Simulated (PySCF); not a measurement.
# 1-pentene: NMR shifts and electronic excitations in gas and solvents

Aim: compute the NMR shifts and electronic excitations of 1-pentene (`C=CCCC`), and see what a dielectric continuum does where one was used.

Computed with PySCF 2.14.0, with density-fitted response routines of our own, on a single molecule, in the gas phase or a continuum. Atoms count from 0, in the outputs and in this text.

**Experimental background.**

From Pretsch, Buehlmann, Badertscher, Structure Determination of Organic Compounds, 4th ed. (2009), for a solution: 13C shift of C2 against TMS 36.2 ppm; 13C shift of C3 against TMS 22.4 ppm; 13C shift of C4 against TMS 13.6 ppm; 1H shift of H8, H9 against TMS 2.02 ppm; 1H shift of H10, H11 against TMS 1.43 ppm; 1H shift of H12, H13, H14 against TMS 0.91 ppm.

From NIST CCCBDB Release 22 (SRD 101), experimental dipoles, for the gas: dipole moment 0.391 D.

From NIST CCCBDB Release 22 (SRD 101), experimental polarizabilities, for the gas: polarisability 9.65 Å³.

The runs below are set against these values where they give the same quantity.

## (1) Starting geometry

15 atoms, charge 0, multiplicity 1; geometry from: GFN2-xTB. The atoms were then displaced at random by about 0.01 Å, so the start is not that level's minimum.

Bonds of the start (Å): C0–C1 1.32, C1–C2 1.50, C2–C3 1.49, C3–C4 1.55, C0–H5 1.10, C0–H6 1.07, C1–H7 1.08, C2–H8 1.12, C2–H9 1.10, C3–H10 1.08, C3–H11 1.08, C4–H12 1.10, C4–H13 1.09, C4–H14 1.10.

## (2) Relaxing the molecule at PBE0-D3(BJ)/def2-TZVP

Job settings and geometry (Å):

```
{"job": {"xc": "PBE0", "basis": "def2-TZVP", "d3": "d3bj", "grid": 2, "shake": 0.01, "kind": "geom"}, "charge": 0, "multiplicity": 1}
C      2.473530     0.881690     0.293270
C      1.616090    -0.057790    -0.069360
C      0.252260    -0.276790     0.527620
C     -0.805330    -0.113350    -0.510010
C     -2.218190    -0.355020     0.091440
H      2.201300     1.613180     1.067080
H      3.425470     1.032320    -0.175690
H      1.907700    -0.737110    -0.862340
H      0.108110     0.438420     1.371230
H      0.221800    -1.289480     0.958730
H     -0.799320     0.887750    -0.919920
H     -0.668450    -0.824140    -1.314030
H     -2.431250     0.373450     0.893630
H     -3.008800    -0.226860    -0.642950
H     -2.290240    -1.363650     0.514250
```

Launch:

```console
$ OMP_NUM_THREADS=2 python probes_run.py task.json out
```

One launch serves the whole session: the jobs run in the order shown.

Output:

```text
step   0  E = -196.35831533  max force = 0.039443
step   1  E = -196.36040031  max force = 0.006777
step   2  E = -196.36104659  max force = 0.004534
step   3  E = -196.36123865  max force = 0.008748
step   4  E = -196.36147623  max force = 0.000562
step   5  E = -196.36147901  max force = 0.000292
optimisation converged
```

It took 5.1 min on 2 threads of Intel Xeon at 2.50GHz, shared host; peak memory 1.1 GiB.

Along the way:

```csv
step,energy from step 0 (eV),largest force component (eV/Å)
0,0.0000,2.0282
1,-0.0567,0.3485
2,-0.0743,0.2331
3,-0.0795,0.4498
4,-0.0860,0.0289
5,-0.0861,0.0150
```

Close pairs (by a distance rule), those that changed most:

```csv
bond,before (Å),after (Å),change (Å)
C3–C4,1.554,1.518,-0.036
C2–C3,1.491,1.526,+0.036
C2–H8,1.115,1.095,-0.020
C3–H11,1.082,1.096,+0.014
C1–C2,1.505,1.491,-0.014
C0–H5,1.099,1.086,-0.013
C3–H10,1.082,1.095,+0.013
C0–H6,1.072,1.084,+0.012
```

The next job starts from the end point, and lists it.

```csv
at the end point,value
point group (found at 0.08 Å tolerance),C1
"rotational constants (GHz, main isotopes)","18.352, 2.144, 2.115"
dipole moment (D),0.43
```

## (3) Nuclear shieldings: PBE0/pcSseg-2

Job settings and geometry (Å):

```
{"job": {"kind": "nmr", "xc": "PBE0", "basis": "pcSseg-2"}, "charge": 0, "multiplicity": 1}
C      2.167590     1.404843     0.633171
C      1.582031     0.392287     0.010092
C      0.334468    -0.287869     0.462212
C     -0.809445    -0.152004    -0.539030
C     -2.055312    -0.905462    -0.108943
H      1.761415     1.803812     1.557733
H      3.069328     1.868128     0.249553
H      2.018360     0.021234    -0.916705
H      0.026626     0.113281     1.433667
H      0.538017    -1.356001     0.614169
H     -1.039665     0.910007    -0.672590
H     -0.475299    -0.515773    -1.517155
H     -2.420013    -0.544323     0.856687
H     -2.863771    -0.789307    -0.834020
H     -1.852381    -1.974929    -0.004566
```

Level: GIAO PBE0/pcSseg-2 NMR shielding, non-relativistic, gas phase.

Output:

```text
coarse grid: 11632 points
cycle   1  E = -196.3046516015  dE =  2.998e-01  |g| = 4.160e-01  |ddm| = 2.384e+00
cycle   2  E = -196.2991931696  dE =  5.458e-03  |g| = 4.458e-01  |ddm| = 6.530e-01
cycle   3  E = -196.3522149958  dE = -5.302e-02  |g| = 2.743e-02  |ddm| = 3.334e-01
cycle   4  E = -196.3522775834  dE = -6.259e-05  |g| = 2.160e-02  |ddm| = 3.386e-02
cycle   5  E = -196.3523879647  dE = -1.104e-04  |g| = 5.887e-03  |ddm| = 1.646e-02
cycle   6  E = -196.3523959908  dE = -8.026e-06  |g| = 1.771e-03  |ddm| = 4.695e-03
final grid: 109760 points
cycle   7  E = -196.3553770046  dE = -1.086e-04  |g| = 8.151e-03  |ddm| = 6.298e-02
cycle   8  E = -196.3553723878  dE =  4.617e-06  |g| = 9.200e-03  |ddm| = 1.155e-02
cycle   9  E = -196.3553938743  dE = -2.149e-05  |g| = 5.983e-04  |ddm| = 6.191e-03
cycle  10  E = -196.3553939286  dE = -5.432e-08  |g| = 3.605e-04  |ddm| = 6.604e-04
cycle  11  E = -196.3553939591  dE = -3.053e-08  |g| = 1.016e-04  |ddm| = 2.746e-04
cycle  12  E = -196.3553939616  dE = -2.492e-09  |g| = 2.633e-05  |ddm| = 8.123e-05
cycle  13  E = -196.3553939618  dE = -1.698e-10  |g| = 2.377e-06  |ddm| = 1.821e-05
converged SCF energy = -196.3553939618

GIAO shielding tensors (ppm)
atom      isotropic    diamagn.    paramagn.     s11        s22        s33       span
  0 C       62.267     252.752    -190.484    -51.607     84.314    154.095    205.702
  1 C       31.710     252.947    -221.237    -96.546     38.678    152.997    249.544
  2 C      141.784     242.872    -101.088    123.253    137.690    164.409     41.156
  3 C      156.795     243.597     -86.802    145.191    154.301    170.892     25.701
  4 C      168.808     238.657     -69.849    157.711    161.793    186.920     29.209
  5 H       26.151      31.953      -5.803     22.892     25.553     30.006      7.114
  6 H       26.266      29.370      -3.105     23.570     25.214     30.013      6.443
  7 H       25.213      31.713      -6.501     22.575     24.660     28.403      5.828
  8 H       29.509      33.068      -3.559     25.994     29.554     32.980      6.986
  9 H       29.403      31.586      -2.183     25.717     29.180     33.313      7.596
 10 H       30.285      32.239      -1.954     25.968     29.877     35.011      9.042
 11 H       30.060      32.159      -2.099     25.455     29.719     35.007      9.552
 12 H       30.619      29.487       1.132     26.631     28.889     36.337      9.706
 13 H       30.325      27.968       2.357     25.984     27.662     37.329     11.345
 14 H       30.661      29.247       1.415     26.865     28.673     36.446      9.580
```

Wall time 2 min (2 threads of Intel Xeon at 2.50GHz, shared host); peak memory 2 GiB.

The references, computed at this level on geometries of the same kind, shield at (ppm): 1H TMS 31.52, 13C TMS 186.0. Their shielding less the atom's gives the shift. The references are single molecules in the gas phase. Atoms listed in one row are averaged.

```csv
atoms,environment,σ (ppm),δ (ppm),measured
C1,alkene CH,31.7,154.3,–
C0,terminal =CH2 carbon,62.3,123.8,–
C2,allylic sp3 CH2,141.8,44.2,36.2
C3,sp3 CH2,156.8,29.2,22.4
C4,methyl carbon,168.8,17.2,13.6
H7,hydrogen on an alkene CH,25.21,6.31,–
H5,hydrogen on a terminal =CH2 carbon,26.15,5.37,–
H6,hydrogen on a terminal =CH2 carbon,26.27,5.26,–
"H8, H9",hydrogen on an allylic sp3 CH2,29.46,2.07,2.02
"H10, H11",hydrogen on an sp3 CH2,30.17,1.35,1.43
"H12, H13, H14",hydrogen on a methyl carbon,30.54,0.99,0.91
```

Measured data from: solution, not stated per compound (mostly CDCl3 or CCl4); Pretsch, Buehlmann, Badertscher, Structure Determination of Organic Compounds, 4th ed. (2009), against TMS.

Charges from the same density, by scheme (e):

```csv
atoms,Mulliken,IAO,Hirshfeld,ESP fit
C0,-0.10,-0.34,-0.12,-0.51
C1,-0.13,-0.13,-0.04,-0.16
C2,0.05,-0.26,-0.08,-0.02
C3,-0.05,-0.25,-0.07,0.18
C4,-0.05,-0.43,-0.12,-0.38
```

Mayer bond orders: C0–C1 1.93, C1–C2 0.97, C2–C3 0.94, C3–C4 0.96.

## (4) Shielding tensors: KT3/pcSseg-2

Settings changed since step 3:

```diff
@@ -1,2 +1,2 @@
-{"job": {"kind": "nmr", "xc": "PBE0", "basis": "pcSseg-2"}, "charge": 0, "multiplicity": 1}
+{"job": {"kind": "nmr", "xc": "KT3", "basis": "pcSseg-2", "pop": false}, "charge": 0, "multiplicity": 1}
 C      2.167590     1.404843     0.633171
```

With the program's defaults for keys left out, this is: GIAO KT3/pcSseg-2 NMR shielding, non-relativistic, gas phase.

Output:

```text
coarse grid: 11632 points
cycle   1  E = -199.7307164229  dE =  1.744e-01  |g| = 5.690e-01  |ddm| = 2.448e+00
cycle   2  E = -199.6224929270  dE =  1.082e-01  |g| = 8.371e-01  |ddm| = 1.164e+00
cycle   3  E = -199.8250674897  dE = -2.026e-01  |g| = 7.316e-02  |ddm| = 7.587e-01
cycle   4  E = -199.8255730758  dE = -5.056e-04  |g| = 5.790e-02  |ddm| = 9.376e-02
cycle   5  E = -199.8264555407  dE = -8.825e-04  |g| = 1.357e-02  |ddm| = 4.304e-02
cycle   6  E = -199.8264989122  dE = -4.337e-05  |g| = 4.826e-03  |ddm| = 1.357e-02
cycle   7  E = -199.8265047997  dE = -5.888e-06  |g| = 6.057e-04  |ddm| = 3.618e-03
final grid: 109760 points
cycle   8  E = -199.8352942267  dE = -3.624e-04  |g| = 2.687e-03  |ddm| = 1.950e-01
cycle   9  E = -199.8352947252  dE = -4.985e-07  |g| = 1.064e-03  |ddm| = 2.836e-03
cycle  10  E = -199.8352946740  dE =  5.123e-08  |g| = 1.146e-03  |ddm| = 1.773e-03
cycle  11  E = -199.8352949850  dE = -3.110e-07  |g| = 3.119e-04  |ddm| = 9.132e-04
cycle  12  E = -199.8352950102  dE = -2.523e-08  |g| = 8.363e-05  |ddm| = 2.659e-04
cycle  13  E = -199.8352950121  dE = -1.892e-09  |g| = 1.449e-05  |ddm| = 6.460e-05
cycle  14  E = -199.8352950122  dE = -5.480e-11  |g| = 2.825e-06  |ddm| = 1.679e-05
converged SCF energy = -199.8352950122

GIAO shielding tensors (ppm)
atom      isotropic    diamagn.    paramagn.     s11        s22        s33       span
  0 C       70.712     253.024    -182.312    -29.654     91.195    150.596    180.250
  1 C       40.818     253.899    -213.082    -73.612     48.021    148.044    221.656
  2 C      138.404     244.416    -106.012    119.532    134.840    160.840     41.308
  3 C      152.049     243.963     -91.914    139.863    149.677    166.606     26.743
  4 C      165.244     239.185     -73.941    153.858    157.566    184.309     30.451
  5 H       26.494      32.580      -6.086     23.577     25.938     29.966      6.389
  6 H       26.589      28.699      -2.110     24.017     25.466     30.285      6.268
  7 H       25.507      31.562      -6.054     23.183     25.069     28.270      5.087
  8 H       29.636      33.818      -4.182     26.382     29.731     32.795      6.413
  9 H       29.420      31.821      -2.401     25.861     29.363     33.035      7.174
 10 H       30.335      32.838      -2.503     26.296     30.051     34.658      8.362
 11 H       30.102      32.409      -2.307     25.776     29.903     34.628      8.852
 12 H       30.709      29.897       0.812     26.976     29.058     36.094      9.118
 13 H       30.374      27.629       2.745     26.244     27.875     37.004     10.760
 14 H       30.749      29.481       1.268     27.198     28.844     36.204      9.006
```

Run time: 1.9 min. Hardware: 2 threads of Intel Xeon at 2.50GHz, shared host; peak memory 1.7 GiB.

Key values: δ C1 142.4, C0 112.5, C2 44.8, C3 31.2, H7 6.12, H5 5.14 ppm.

## (5) Nuclear shieldings: wB97X-D/pcSseg-2

Settings changed since step 4:

```diff
@@ -1,2 +1,2 @@
-{"job": {"kind": "nmr", "xc": "KT3", "basis": "pcSseg-2", "pop": false}, "charge": 0, "multiplicity": 1}
+{"job": {"kind": "nmr", "xc": "wB97X-D", "basis": "pcSseg-2", "pop": false}, "charge": 0, "multiplicity": 1}
 C      2.167590     1.404843     0.633171
```

Level: GIAO wB97X-D/pcSseg-2 NMR shielding, non-relativistic, gas phase.

Output:

```text
coarse grid: 11632 points
cycle   1  E = -196.5125584678  dE =  4.790e-01  |g| = 2.815e-01  |ddm| = 2.384e+00
cycle   2  E = -196.5270706609  dE = -1.451e-02  |g| = 1.769e-01  |ddm| = 3.605e-01
cycle   3  E = -196.5347205461  dE = -7.650e-03  |g| = 2.265e-02  |ddm| = 1.216e-01
cycle   4  E = -196.5348844696  dE = -1.639e-04  |g| = 7.183e-03  |ddm| = 3.641e-02
cycle   5  E = -196.5348971417  dE = -1.267e-05  |g| = 2.500e-03  |ddm| = 7.499e-03
cycle   6  E = -196.5348989639  dE = -1.822e-06  |g| = 6.839e-04  |ddm| = 3.200e-03
final grid: 109760 points
cycle   7  E = -196.5400837856  dE = -2.516e-04  |g| = 6.029e-03  |ddm| = 6.702e-02
cycle   8  E = -196.5400885938  dE = -4.808e-06  |g| = 4.394e-03  |ddm| = 9.713e-03
cycle   9  E = -196.5400932049  dE = -4.611e-06  |g| = 5.643e-04  |ddm| = 3.084e-03
cycle  10  E = -196.5400932715  dE = -6.663e-08  |g| = 3.744e-04  |ddm| = 8.251e-04
cycle  11  E = -196.5400933056  dE = -3.408e-08  |g| = 5.031e-05  |ddm| = 2.712e-04
cycle  12  E = -196.5400933065  dE = -9.042e-10  |g| = 2.453e-05  |ddm| = 8.642e-05
converged SCF energy = -196.5400933065

GIAO shielding tensors (ppm)
atom      isotropic    diamagn.    paramagn.     s11        s22        s33       span
  0 C       61.328     252.873    -191.545    -55.349     84.566    154.766    210.115
  1 C       30.949     253.264    -222.315   -100.232     39.180    153.899    254.131
  2 C      143.050     242.314     -99.264    124.936    138.847    165.366     40.429
  3 C      157.409     243.626     -86.218    145.653    154.928    171.644     25.991
  4 C      169.059     237.783     -68.724    158.107    162.296    186.775     28.668
  5 H       26.238      31.872      -5.634     22.924     25.610     30.182      7.258
  6 H       26.366      29.482      -3.116     23.640     25.336     30.122      6.481
  7 H       25.349      31.759      -6.410     22.704     24.787     28.557      5.853
  8 H       29.644      33.171      -3.527     26.053     29.717     33.161      7.107
  9 H       29.585      31.788      -2.204     25.887     29.339     33.528      7.641
 10 H       30.422      32.346      -1.923     26.093     30.008     35.166      9.072
 11 H       30.198      32.310      -2.112     25.587     29.846     35.161      9.574
 12 H       30.721      29.492       1.229     26.710     29.008     36.445      9.735
 13 H       30.455      28.044       2.412     26.124     27.781     37.461     11.337
 14 H       30.767      29.285       1.482     26.946     28.798     36.556      9.609
```

It took 1.8 min on 2 threads of Intel Xeon at 2.50GHz, shared host; peak memory 2.1 GiB.

Key values: δ C1 155.3, C0 125.0, C2 43.2, C3 28.9, H7 6.28, H5 5.40 ppm.

## (6) Shielding tensors: B97-2/pcSseg-2

Settings changed since step 5:

```diff
@@ -1,2 +1,2 @@
-{"job": {"kind": "nmr", "xc": "wB97X-D", "basis": "pcSseg-2", "pop": false}, "charge": 0, "multiplicity": 1}
+{"job": {"kind": "nmr", "xc": "B97-2", "basis": "pcSseg-2", "pop": false}, "charge": 0, "multiplicity": 1}
 C      2.167590     1.404843     0.633171
```

With the program's defaults for keys left out, this is: GIAO B97-2/pcSseg-2 NMR shielding, non-relativistic, gas phase.

Output:

```text
coarse grid: 11632 points
cycle   1  E = -196.4824838004  dE =  2.663e-01  |g| = 4.264e-01  |ddm| = 2.391e+00
cycle   2  E = -196.4733016496  dE =  9.182e-03  |g| = 4.705e-01  |ddm| = 6.723e-01
cycle   3  E = -196.5328837286  dE = -5.958e-02  |g| = 2.984e-02  |ddm| = 3.545e-01
cycle   4  E = -196.5329548678  dE = -7.114e-05  |g| = 2.356e-02  |ddm| = 3.646e-02
cycle   5  E = -196.5330871192  dE = -1.323e-04  |g| = 6.681e-03  |ddm| = 1.797e-02
cycle   6  E = -196.5330976211  dE = -1.050e-05  |g| = 1.997e-03  |ddm| = 5.385e-03
cycle   7  E = -196.5330986046  dE = -9.835e-07  |g| = 2.123e-04  |ddm| = 1.408e-03
final grid: 109760 points
cycle   8  E = -196.5338557025  dE = -1.253e-04  |g| = 3.142e-03  |ddm| = 7.440e-02
cycle   9  E = -196.5338552486  dE =  4.539e-07  |g| = 3.314e-03  |ddm| = 5.234e-03
cycle  10  E = -196.5338580981  dE = -2.850e-06  |g| = 5.231e-04  |ddm| = 2.552e-03
cycle  11  E = -196.5338581188  dE = -2.067e-08  |g| = 4.431e-04  |ddm| = 5.854e-04
cycle  12  E = -196.5338581692  dE = -5.041e-08  |g| = 4.666e-05  |ddm| = 2.850e-04
cycle  13  E = -196.5338581697  dE = -4.862e-10  |g| = 1.364e-05  |ddm| = 4.194e-05
converged SCF energy = -196.5338581697

GIAO shielding tensors (ppm)
atom      isotropic    diamagn.    paramagn.     s11        s22        s33       span
  0 C       64.624     253.137    -188.513    -46.263     86.590    153.546    199.809
  1 C       34.447     253.239    -218.792    -90.698     41.860    152.180    242.878
  2 C      141.575     243.669    -102.094    123.424    137.652    163.648     40.223
  3 C      155.773     244.303     -88.530    144.289    153.183    169.847     25.559
  4 C      167.726     239.090     -71.363    156.823    160.696    185.661     28.838
  5 H       26.328      32.123      -5.795     23.142     25.708     30.133      6.992
  6 H       26.435      29.351      -2.916     23.777     25.373     30.156      6.379
  7 H       25.394      31.936      -6.542     22.827     24.850     28.504      5.678
  8 H       29.629      33.364      -3.735     26.139     29.712     33.037      6.898
  9 H       29.517      31.797      -2.280     25.852     29.330     33.370      7.518
 10 H       30.391      32.550      -2.159     26.148     30.015     35.010      8.861
 11 H       30.170      32.410      -2.240     25.643     29.860     35.006      9.363
 12 H       30.719      29.615       1.104     26.802     29.025     36.330      9.528
 13 H       30.430      27.856       2.574     26.174     27.804     37.313     11.139
 14 H       30.760      29.328       1.431     27.032     28.810     36.437      9.405
```

Wall time 85 s (2 threads of Intel Xeon at 2.50GHz, shared host); peak memory 2 GiB.

This run: δ C1 150.9, C0 120.8, C2 43.8, C3 29.6, H7 6.24, H5 5.31 ppm.

## (7) Nuclear shieldings: WP04/pcSseg-2 in chloroform

Settings changed since step 6:

```diff
@@ -1,2 +1,2 @@
-{"job": {"kind": "nmr", "xc": "B97-2", "basis": "pcSseg-2", "pop": false}, "charge": 0, "multiplicity": 1}
+{"job": {"kind": "nmr", "xc": "WP04", "basis": "pcSseg-2", "pop": false, "solvent": "chloroform"}, "charge": 0, "multiplicity": 1}
 C      2.167590     1.404843     0.633171
```

Method: GIAO WP04/pcSseg-2 NMR shielding, non-relativistic, IEF-PCM chloroform.

Output:

```text
coarse grid: 11632 points
cycle   1  E = -201.7392177664  dE =  1.890e-01  |g| = 6.707e-01  |ddm| = 2.318e+00
cycle   2  E = -201.6893372808  dE =  4.988e-02  |g| = 7.924e-01  |ddm| = 1.093e+00
cycle   3  E = -201.8596651406  dE = -1.703e-01  |g| = 5.233e-02  |ddm| = 6.000e-01
cycle   4  E = -201.8598550120  dE = -1.899e-04  |g| = 4.371e-02  |ddm| = 5.610e-02
cycle   5  E = -201.8603149061  dE = -4.599e-04  |g| = 1.100e-02  |ddm| = 3.053e-02
cycle   6  E = -201.8603413207  dE = -2.641e-05  |g| = 3.857e-03  |ddm| = 8.490e-03
cycle   7  E = -201.8603449683  dE = -3.648e-06  |g| = 3.062e-04  |ddm| = 2.626e-03
final grid: 109760 points
cycle   8  E = -201.8721807164  dE = -1.996e-04  |g| = 9.097e-03  |ddm| = 8.706e-02
cycle   9  E = -201.8721716869  dE =  9.030e-06  |g| = 1.063e-02  |ddm| = 1.376e-02
cycle  10  E = -201.8722011508  dE = -2.946e-05  |g| = 1.087e-03  |ddm| = 7.767e-03
cycle  11  E = -201.8722012488  dE = -9.801e-08  |g| = 8.972e-04  |ddm| = 1.146e-03
cycle  12  E = -201.8722014498  dE = -2.010e-07  |g| = 1.499e-04  |ddm| = 5.644e-04
cycle  13  E = -201.8722014550  dE = -5.190e-09  |g| = 3.702e-05  |ddm| = 1.199e-04
cycle  14  E = -201.8722014553  dE = -3.289e-10  |g| = 2.982e-06  |ddm| = 2.559e-05
converged SCF energy = -201.8722014553

GIAO shielding tensors (ppm)
atom      isotropic    diamagn.    paramagn.     s11        s22        s33       span
  0 C       52.943     253.912    -200.969    -60.662     74.550    144.940    205.602
  1 C       21.160     252.825    -231.665   -106.706     27.747    142.438    249.144
  2 C      131.273     243.620    -112.348    112.756    128.241    152.821     40.066
  3 C      143.716     243.182     -99.466    131.605    140.943    158.601     26.996
  4 C      156.325     238.765     -82.440    145.611    149.289    174.075     28.463
  5 H       26.756      32.312      -5.557     23.727     25.992     30.548      6.822
  6 H       26.839      29.594      -2.755     24.374     25.804     30.338      5.965
  7 H       25.847      32.008      -6.161     23.315     25.205     29.020      5.706
  8 H       29.872      33.878      -4.006     26.391     30.081     33.145      6.754
  9 H       29.812      32.129      -2.317     26.241     29.670     33.525      7.284
 10 H       30.677      32.928      -2.251     26.650     30.392     34.990      8.340
 11 H       30.420      32.603      -2.183     26.133     30.155     34.971      8.838
 12 H       30.953      30.112       0.841     27.226     29.387     36.246      9.020
 13 H       30.744      28.356       2.388     26.785     28.221     37.227     10.442
 14 H       30.984      29.780       1.204     27.441     29.182     36.329      8.888
```

Run time: 92 s. Hardware: 2 threads of Intel Xeon at 2.50GHz, shared host; peak memory 2.1 GiB.

Key values: δ C1 153.9, C0 122.2, C2 43.8, C3 31.4, H7 6.02, H5 5.11 ppm.

[end of part 1 of 2]
